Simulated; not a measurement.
# BO (doublet): PBE, BLYP, r2SCAN, B97M-V, PBE0, B3LYP, wB97M-V, B2PLYP over vertical spin and charge gaps, def2-QZVPP, part 2 of 3

Gaussian basis; def2-QZVPP, all electrons in the functionals, frozen cores in the correlation of double hybrids and RPA. The steps go on from the part before.

## (14) B97M-V, charge 0, doublet

The input, in.yaml:

```yaml
crystal:
  periodic: [false, false, false]
  atoms:
    - {symbol: B, position_ang: [0.000000, 0.000000, 0.000000]}
    - {symbol: O, position_ang: [0.000000, 0.000000, 1.200581]}
basis:
  gaussian: {orbitals: "def2-QZVPP.json"}
magnetization: {spin_polarized: true, initial_magnetization: 1}
hamiltonian: {xc: {name: B97M-V}}
```

The run is started by

```
$ dft run in.yaml --threads 1 --pin off --events-out ev --progress --plain --max-ram 2393MiB
```

The log of the run, shortened:

```text
Functional definition: B97M-V
  name "B97M-V"
  cite "Mardirossian & Head-Gordon, J. Chem. Phys. 142, 074111 (2015) doi:10.1063/1.4907719"
  cite "Becke, J. Chem. Phys. 107, 8554 (1997) doi:10.1063/1.475007"
  cite "Vydrov & Van Voorhis, J. Chem. Phys. 133, 244103 (2010) doi:10.1063/1.3521275"
  # Of w^i u^j: cxij and so on, Table III.
[...]
  gx(w, u) = cx00 + cx01*u + cx02*u^2 + (cx10 + cx11*u)*w
[...]
  gos(w, u) = cos00 + cos01*u + cos03*u^3 + cos10*w + cos32*w^3*u^2
[...]
      + integral(e_c_pw_mod_opposite_spin*gos(b97_w_opposite, b97_u_opposite)) + vv10(b, c)
371 factors; their error is unknown
[...]
mean field -2722.64070824 eV, -100.0552005556 hartree, gradient 7.1e-5 eV, S^2 0.763331; 0 other end points of the search recorded, 0 dependent functions left out
reference -2722.64075667 eV, -100.0552023355 hartree; 7, 6 occupied and 107, 108 virtual orbitals, 371 factors
Total energy: -2722.64075667 eV, -100.0552023355 hartree
```

Wall time 3.5 s (1 thread of Arm Neoverse V2, shared host).

From the report: ⟨S²⟩ of the determinant 0.763 (pure doublet: 0.75).

## (15) B97M-V, charge 0, quartet

in.yaml, as its differences from that of step 14:

```diff
@@ -7,3 +7,3 @@
   gaussian: {orbitals: "def2-QZVPP.json"}
-magnetization: {spin_polarized: true, initial_magnetization: 1}
+magnetization: {spin_polarized: true, initial_magnetization: 3}
 hamiltonian: {xc: {name: B97M-V}}
```

Same command.

The log of the run, shortened:

```text
Functional definition: B97M-V
  name "B97M-V"
  cite "Mardirossian & Head-Gordon, J. Chem. Phys. 142, 074111 (2015) doi:10.1063/1.4907719"
  cite "Becke, J. Chem. Phys. 107, 8554 (1997) doi:10.1063/1.475007"
  cite "Vydrov & Van Voorhis, J. Chem. Phys. 133, 244103 (2010) doi:10.1063/1.3521275"
  # Of w^i u^j: cxij and so on, Table III.
[...]
  gx(w, u) = cx00 + cx01*u + cx02*u^2 + (cx10 + cx11*u)*w
[...]
  gos(w, u) = cos00 + cos01*u + cos03*u^3 + cos10*w + cos32*w^3*u^2
[...]
      + integral(e_c_pw_mod_opposite_spin*gos(b97_w_opposite, b97_u_opposite)) + vv10(b, c)
371 factors; their error is unknown
[...]
mean field -2715.77993611 eV, -99.8030718302 hartree, gradient 2.7e-5 eV, S^2 3.755127; 4 other end points of the search recorded, 0 dependent functions left out
reference -2715.77999093 eV, -99.8030738450 hartree; 8, 5 occupied and 106, 109 virtual orbitals, 371 factors
Total energy: -2715.77999093 eV, -99.8030738450 hartree
```

It took 14 s on 1 thread of Arm Neoverse V2, shared host.

From the report: ⟨S²⟩ of the determinant 3.755 (pure quartet: 3.75).

From charge 0, doublet: +6.861 eV.

## (16) B97M-V, charge 1, singlet

in.yaml, as its differences from that of step 15:

```diff
@@ -7,3 +7,4 @@
   gaussian: {orbitals: "def2-QZVPP.json"}
-magnetization: {spin_polarized: true, initial_magnetization: 3}
+total_charge: 1
+magnetization: {spin_polarized: true, initial_magnetization: 0}
 hamiltonian: {xc: {name: B97M-V}}
```

Launched as before.

The log of the run, shortened:

```text
Functional definition: B97M-V
  name "B97M-V"
  cite "Mardirossian & Head-Gordon, J. Chem. Phys. 142, 074111 (2015) doi:10.1063/1.4907719"
  cite "Becke, J. Chem. Phys. 107, 8554 (1997) doi:10.1063/1.475007"
  cite "Vydrov & Van Voorhis, J. Chem. Phys. 133, 244103 (2010) doi:10.1063/1.3521275"
  # Of w^i u^j: cxij and so on, Table III.
[...]
  gx(w, u) = cx00 + cx01*u + cx02*u^2 + (cx10 + cx11*u)*w
[...]
  gos(w, u) = cos00 + cos01*u + cos03*u^3 + cos10*w + cos32*w^3*u^2
[...]
      + integral(e_c_pw_mod_opposite_spin*gos(b97_w_opposite, b97_u_opposite)) + vv10(b, c)
371 factors; their error is unknown
[...]
mean field -2709.67926288 eV, -99.5788762244 hartree, gradient 1.5e-6 eV, S^2 0.000000; 2 other end points of the search recorded, 0 dependent functions left out
reference -2709.67929580 eV, -99.5788774340 hartree; 6, 6 occupied and 108, 108 virtual orbitals, 371 factors
Total energy: -2709.67929580 eV, -99.5788774340 hartree
```

Wall time 9 s (1 thread of Arm Neoverse V2, shared host).

From the report: ⟨S²⟩ of the determinant 0.000 (pure singlet: 0.00).

From charge 0, doublet: +12.961 eV.

## (17) B97M-V, charge 1, triplet

in.yaml, as its differences from that of step 16:

```diff
@@ -8,3 +8,3 @@
 total_charge: 1
-magnetization: {spin_polarized: true, initial_magnetization: 0}
+magnetization: {spin_polarized: true, initial_magnetization: 2}
 hamiltonian: {xc: {name: B97M-V}}
```

The command is unchanged.

The log of the run, shortened:

```text
Functional definition: B97M-V
  name "B97M-V"
  cite "Mardirossian & Head-Gordon, J. Chem. Phys. 142, 074111 (2015) doi:10.1063/1.4907719"
  cite "Becke, J. Chem. Phys. 107, 8554 (1997) doi:10.1063/1.475007"
  cite "Vydrov & Van Voorhis, J. Chem. Phys. 133, 244103 (2010) doi:10.1063/1.3521275"
  # Of w^i u^j: cxij and so on, Table III.
[...]
  gx(w, u) = cx00 + cx01*u + cx02*u^2 + (cx10 + cx11*u)*w
[...]
  gos(w, u) = cos00 + cos01*u + cos03*u^3 + cos10*w + cos32*w^3*u^2
[...]
      + integral(e_c_pw_mod_opposite_spin*gos(b97_w_opposite, b97_u_opposite)) + vv10(b, c)
371 factors; their error is unknown
[...]
mean field -2708.94241984 eV, -99.5517977420 hartree, gradient 3.3e-5 eV, S^2 2.003604; 0 other end points of the search recorded, 0 dependent functions left out
reference -2708.94246233 eV, -99.5517993035 hartree; 7, 5 occupied and 107, 109 virtual orbitals, 371 factors
Total energy: -2708.94246233 eV, -99.5517993035 hartree
```

Wall time 7.5 s (1 thread of Arm Neoverse V2, shared host).

From the report: ⟨S²⟩ of the determinant 2.004 (pure triplet: 2.00).

From charge 0, doublet: +13.698 eV.

## (18) PBE0, charge 0, doublet

The input, in.yaml:

```yaml
crystal:
  periodic: [false, false, false]
  atoms:
    - {symbol: B, position_ang: [0.000000, 0.000000, 0.000000]}
    - {symbol: O, position_ang: [0.000000, 0.000000, 1.200581]}
basis:
  gaussian: {orbitals: "def2-QZVPP.json"}
magnetization: {spin_polarized: true, initial_magnetization: 1}
hamiltonian: {xc: {name: PBE0}}
output: {orbitals: {seedname: orbitals}}
```

Same command.

The log of the run, shortened:

```text
Functional definition: PBE0
  name "PBE0"
  cite "Adamo & Barone, J. Chem. Phys. 110, 6158 (1999) doi:10.1063/1.478522"
  cite "Perdew, Burke & Ernzerhof, Phys. Rev. Lett. 77, 3865 (1996) doi:10.1103/PhysRevLett.77.3865"
  parent pbe
[...]
371 factors; their error is unknown
[...]
mean field -2719.88128248 eV, -99.9537935296 hartree, gradient 1.1e-5 eV, S^2 0.762145; 0 other end points of the search recorded, 0 dependent functions left out
reference -2719.88130772 eV, -99.9537944568 hartree; 7, 6 occupied and 107, 108 virtual orbitals, 371 factors
Total energy: -2719.88130772 eV, -99.9537944568 hartree
```

It took 1.1 s on 1 thread of Arm Neoverse V2, shared host.

From the report: ⟨S²⟩ of the determinant 0.762 (pure doublet: 0.75).

## (19) PBE0, charge 0, quartet

in.yaml, as its differences from that of step 18:

```diff
@@ -7,3 +7,3 @@
   gaussian: {orbitals: "def2-QZVPP.json"}
-magnetization: {spin_polarized: true, initial_magnetization: 1}
+magnetization: {spin_polarized: true, initial_magnetization: 3}
 hamiltonian: {xc: {name: PBE0}}
```

The command is unchanged.

The log of the run, shortened:

```text
Functional definition: PBE0
  name "PBE0"
  cite "Adamo & Barone, J. Chem. Phys. 110, 6158 (1999) doi:10.1063/1.478522"
  cite "Perdew, Burke & Ernzerhof, Phys. Rev. Lett. 77, 3865 (1996) doi:10.1103/PhysRevLett.77.3865"
  parent pbe
[...]
371 factors; their error is unknown
[...]
mean field -2713.23663931 eV, -99.7096073967 hartree, gradient 9.3e-6 eV, S^2 3.753528; 3 other end points of the search recorded, 0 dependent functions left out
reference -2713.23666955 eV, -99.7096085081 hartree; 8, 5 occupied and 106, 109 virtual orbitals, 371 factors
Total energy: -2713.23666955 eV, -99.7096085081 hartree
```

Wall time 3.1 s (1 thread of Arm Neoverse V2, shared host).

From the report: ⟨S²⟩ of the determinant 3.754 (pure quartet: 3.75).

From charge 0, doublet: +6.645 eV.

## (20) PBE0, charge 1, singlet

in.yaml, as its differences from that of step 19:

```diff
@@ -7,3 +7,4 @@
   gaussian: {orbitals: "def2-QZVPP.json"}
-magnetization: {spin_polarized: true, initial_magnetization: 3}
+total_charge: 1
+magnetization: {spin_polarized: true, initial_magnetization: 0}
 hamiltonian: {xc: {name: PBE0}}
```

The command is unchanged.

The log of the run, shortened:

```text
Functional definition: PBE0
  name "PBE0"
  cite "Adamo & Barone, J. Chem. Phys. 110, 6158 (1999) doi:10.1063/1.478522"
  cite "Perdew, Burke & Ernzerhof, Phys. Rev. Lett. 77, 3865 (1996) doi:10.1103/PhysRevLett.77.3865"
  parent pbe
[...]
371 factors; their error is unknown
[...]
mean field -2706.63479949 eV, -99.4669942584 hartree, gradient 2.3e-6 eV, S^2 0.000000; 2 other end points of the search recorded, 0 dependent functions left out
reference -2706.63481647 eV, -99.4669948823 hartree; 6, 6 occupied and 108, 108 virtual orbitals, 371 factors
Total energy: -2706.63481647 eV, -99.4669948823 hartree
```

It took 3.1 s on 1 thread of Arm Neoverse V2, shared host.

From the report: ⟨S²⟩ of the determinant 0.000 (pure singlet: 0.00).

From charge 0, doublet: +13.246 eV.

## (21) PBE0, charge 1, triplet

in.yaml, as its differences from that of step 20:

```diff
@@ -8,3 +8,3 @@
 total_charge: 1
-magnetization: {spin_polarized: true, initial_magnetization: 0}
+magnetization: {spin_polarized: true, initial_magnetization: 2}
 hamiltonian: {xc: {name: PBE0}}
```

Launched as before.

The log of the run, shortened:

```text
Functional definition: PBE0
  name "PBE0"
  cite "Adamo & Barone, J. Chem. Phys. 110, 6158 (1999) doi:10.1063/1.478522"
  cite "Perdew, Burke & Ernzerhof, Phys. Rev. Lett. 77, 3865 (1996) doi:10.1103/PhysRevLett.77.3865"
  parent pbe
[...]
371 factors; their error is unknown
[...]
mean field -2706.12555658 eV, -99.4482799265 hartree, gradient 3.4e-5 eV, S^2 2.002491; 0 other end points of the search recorded, 0 dependent functions left out
reference -2706.12557952 eV, -99.4482807695 hartree; 7, 5 occupied and 107, 109 virtual orbitals, 371 factors
Total energy: -2706.12557952 eV, -99.4482807695 hartree
```

It took 1.2 s on 1 thread of Arm Neoverse V2, shared host.

From the report: ⟨S²⟩ of the determinant 2.002 (pure triplet: 2.00).

From charge 0, doublet: +13.756 eV.

## (22) B3LYP, charge 0, doublet

The input, in.yaml:

```yaml
crystal:
  periodic: [false, false, false]
  atoms:
    - {symbol: B, position_ang: [0.000000, 0.000000, 0.000000]}
    - {symbol: O, position_ang: [0.000000, 0.000000, 1.200581]}
basis:
  gaussian: {orbitals: "def2-QZVPP.json"}
magnetization: {spin_polarized: true, initial_magnetization: 1}
hamiltonian: {xc: {name: B3LYP}}
```

The command is unchanged.

The log of the run, shortened:

```text
Functional definition: B3LYP
  name "B3LYP"
  cite "Stephens, Devlin, Chabalowski & Frisch, J. Phys. Chem. 98, 11623 (1994) doi:10.1021/j100096a001"
  cite "Becke, Phys. Rev. A 38, 3098 (1988) doi:10.1103/PhysRevA.38.3098"
  cite "Lee, Yang & Parr, Phys. Rev. B 37, 785 (1988) doi:10.1103/PhysRevB.37.785"
  cite "Vosko, Wilk & Nusair, Can. J. Phys. 58, 1200 (1980) doi:10.1139/p80-159"
[...]
371 factors; their error is unknown
[...]
mean field -2723.22151526 eV, -100.0765448198 hartree, gradient 6.3e-6 eV, S^2 0.757058; 0 other end points of the search recorded, 0 dependent functions left out
reference -2723.22169449 eV, -100.0765514065 hartree; 7, 6 occupied and 107, 108 virtual orbitals, 371 factors
Total energy: -2723.22169449 eV, -100.0765514065 hartree
```

Run time: 1.4 s. Hardware: 1 thread of Arm Neoverse V2, shared host.

From the report: ⟨S²⟩ of the determinant 0.757 (pure doublet: 0.75).

## (23) B3LYP, charge 0, quartet

in.yaml, as its differences from that of step 22:

```diff
@@ -7,3 +7,3 @@
   gaussian: {orbitals: "def2-QZVPP.json"}
-magnetization: {spin_polarized: true, initial_magnetization: 1}
+magnetization: {spin_polarized: true, initial_magnetization: 3}
 hamiltonian: {xc: {name: B3LYP}}
```

The command is unchanged.

The log of the run, shortened:

```text
Functional definition: B3LYP
  name "B3LYP"
  cite "Stephens, Devlin, Chabalowski & Frisch, J. Phys. Chem. 98, 11623 (1994) doi:10.1021/j100096a001"
  cite "Becke, Phys. Rev. A 38, 3098 (1988) doi:10.1103/PhysRevA.38.3098"
  cite "Lee, Yang & Parr, Phys. Rev. B 37, 785 (1988) doi:10.1103/PhysRevB.37.785"
  cite "Vosko, Wilk & Nusair, Can. J. Phys. 58, 1200 (1980) doi:10.1139/p80-159"
[...]
371 factors; their error is unknown
[...]
mean field -2716.35021980 eV, -99.8240293695 hartree, gradient 8.3e-6 eV, S^2 3.752515; 4 other end points of the search recorded, 0 dependent functions left out
reference -2716.35040263 eV, -99.8240360883 hartree; 8, 5 occupied and 106, 109 virtual orbitals, 371 factors
Total energy: -2716.35040263 eV, -99.8240360883 hartree
```

It took 4.7 s on 1 thread of Arm Neoverse V2, shared host.

From the report: ⟨S²⟩ of the determinant 3.753 (pure quartet: 3.75).

From charge 0, doublet: +6.871 eV.

## (24) B3LYP, charge 1, singlet

in.yaml, as its differences from that of step 23:

```diff
@@ -7,3 +7,4 @@
   gaussian: {orbitals: "def2-QZVPP.json"}
-magnetization: {spin_polarized: true, initial_magnetization: 3}
+total_charge: 1
+magnetization: {spin_polarized: true, initial_magnetization: 0}
 hamiltonian: {xc: {name: B3LYP}}
```

Same command.

The log of the run, shortened:

```text
Functional definition: B3LYP
  name "B3LYP"
  cite "Stephens, Devlin, Chabalowski & Frisch, J. Phys. Chem. 98, 11623 (1994) doi:10.1021/j100096a001"
  cite "Becke, Phys. Rev. A 38, 3098 (1988) doi:10.1103/PhysRevA.38.3098"
  cite "Lee, Yang & Parr, Phys. Rev. B 37, 785 (1988) doi:10.1103/PhysRevB.37.785"
  cite "Vosko, Wilk & Nusair, Can. J. Phys. 58, 1200 (1980) doi:10.1139/p80-159"
[...]
371 factors; their error is unknown
[...]
mean field -2709.98528028 eV, -99.5901221563 hartree, gradient 3.6e-6 eV, S^2 0.008280; 5 other end points of the search recorded, 0 dependent functions left out
reference -2709.98542332 eV, -99.5901274131 hartree; 6, 6 occupied and 108, 108 virtual orbitals, 371 factors
Total energy: -2709.98542332 eV, -99.5901274131 hartree
```

Wall time 6 s (1 thread of Arm Neoverse V2, shared host).

From the report: ⟨S²⟩ of the determinant 0.008 (pure singlet: 0.00).

From charge 0, doublet: +13.236 eV.

## (25) B3LYP, charge 1, triplet

in.yaml, as its differences from that of step 24:

```diff
@@ -8,3 +8,3 @@
 total_charge: 1
-magnetization: {spin_polarized: true, initial_magnetization: 0}
+magnetization: {spin_polarized: true, initial_magnetization: 2}
 hamiltonian: {xc: {name: B3LYP}}
```

Launched as before.

The log of the run, shortened:

```text
Functional definition: B3LYP
  name "B3LYP"
  cite "Stephens, Devlin, Chabalowski & Frisch, J. Phys. Chem. 98, 11623 (1994) doi:10.1021/j100096a001"
  cite "Becke, Phys. Rev. A 38, 3098 (1988) doi:10.1103/PhysRevA.38.3098"
  cite "Lee, Yang & Parr, Phys. Rev. B 37, 785 (1988) doi:10.1103/PhysRevB.37.785"
  cite "Vosko, Wilk & Nusair, Can. J. Phys. 58, 1200 (1980) doi:10.1139/p80-159"
[...]
371 factors; their error is unknown
[...]
mean field -2709.31594946 eV, -99.5655247022 hartree, gradient 7.7e-6 eV, S^2 2.001738; 0 other end points of the search recorded, 0 dependent functions left out
reference -2709.31611241 eV, -99.5655306907 hartree; 7, 5 occupied and 107, 109 virtual orbitals, 371 factors
Total energy: -2709.31611241 eV, -99.5655306907 hartree
```

Run time: 1.4 s. Hardware: 1 thread of Arm Neoverse V2, shared host.

From the report: ⟨S²⟩ of the determinant 2.002 (pure triplet: 2.00).

From charge 0, doublet: +13.906 eV.

[end of part 2 of 3]
